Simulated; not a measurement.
## Computed properties of Eu

Eu:
```
CELL_PARAMETERS angstrom
     -2.22278     2.22278     2.22278
      2.22278    -2.22278     2.22278
      2.22278     2.22278    -2.22278
ATOMIC_POSITIONS crystal
  Eu 0.00000 0.00000 0.00000
```
The run is spin-polarised; directions of the spins, atom by atom: ↑.

Space group Im-3m (No. 229), bcc (W type); conventional cell a = b = c = 4.446 Å, α = β = γ = 90.00°.

Method: r²SCAN (plane waves, PAW). Geometry: relaxed at this level of theory. Other levels are named where they apply.

Cell and energy:

```json
{
 "volume_per_atom": "43.93 Å³",
 "density": "5.74 g/cm³"
}
```

Electronic structure:

```json
{
  "electronic_character": "metallic (no gap)",
  "Density of states at the Fermi level": "1.8 states/eV per atom (mean over ±0.08 eV)"
}
```

Magnetism:

```json
{
 "magnetic_order": "ferromagnetic",
 "net_moment": "7.86 μB per atom"
}
```

Mechanics:

```json
{
  "Bulk modulus (Birch–Murnaghan fit)": "14.3 GPa",
  "Pressure derivative B′": "3.6",
  "Elastic constants (relaxed ions, GPa)": "C11 = 17.5, C12 = 12.6, C44 = 12.8",
  "mechanical_stability": "stable (all eigenvalues of C positive)",
  "hill_bulk_and_shear_moduli": "14.2 and 6.7 GPa",
  "Young's modulus": "17.4 GPa",
  "Poisson's ratio": "0.30",
  "debye_temperature_from_the_elastic_constants": "102 K"
}
```

Measured values beside these (the calculation is for a static lattice, so differences also hold thermal and zero-point effects unless the basis says static lattice):

| quantity | measured | r²SCAN | basis and source |
|---|---|---|---|
| B₀ (GPa) | 10.9 | 14.3 | room temperature; as given in arXiv:1012.3782 |

Symmetry was held in the r²SCAN relaxation. The final state is ferromagnetic, chosen from 3 collinear starts compared on coarse meshes (ties went to the first, and starts can fall back to one state), not a proven ground state. Textbook magnetic order: helical. The 4f shell is in the valence, and the state reached may lie above the lowest one. Other orbital occupations within this spin state were not tried. No Hubbard U is applied. As this level gives no gap, shear constants depend on the k-mesh and smearing (Fermi–Dirac, 0.1 eV here). Spin–orbit coupling is left out wherever it is not named.

Potentials: the later of the program's two PAW sets.
